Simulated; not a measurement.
Antifluorite Mg2Si, treated with r²SCAN+rVV10 (plane waves, PAW).

Numerical settings: plane-wave cutoff 560 eV, 10×10×10 k mesh, Fermi–Dirac smearing 0.01 eV, scalar-relativistic PAW data made under PBE.

A third-order Birch–Murnaghan fit to the energies gives V0 = 21.114 Å³/atom, B0 = 58.8 GPa, B′ = 4.0.

| V (Å³/atom) | P (GPa) |
|---|---|
| 19.845 | 4.12 |
| 20.268 | 2.61 |
| 20.690 | 1.24 |
| 21.112 | 0.01 |
| 21.534 | [?] |
| 21.956 | [?] |
| 22.379 | -3.05 |

**Question.** Estimate the withheld pressures from this fit; the answers are the runs' own values.

**Answer.** 
- 21.534, P (GPa): -1.12
- 21.956, P (GPa): -2.13

The formula P = (3/2) B0 (x^(7/3) − x^(5/3)) [1 + (3/4)(B′ − 4)(x^(2/3) − 1)] with x = V0/V meets the computed pressures within 0.01 GPa when these rounded values are put in.

Measured, for comparison: bulk modulus 55 GPa (temperature not stated, no zero-point or thermal correction, our sources range from 47.0 to 55.0; as tabulated in Råsander and Moram (2015), arXiv:1505.02379). Computed (rounded) less measured: bulk modulus not scored (sources differ). A static lattice is as a rule a little smaller and stiffer than an uncorrected measurement, which narrows the difference in the bulk modulus and would widen misses of the other sign.

The computed numbers hold no vibrational or temperature effects.

It cost around 110 core-seconds (rough) of CPU time.

The program is a first-principles code.
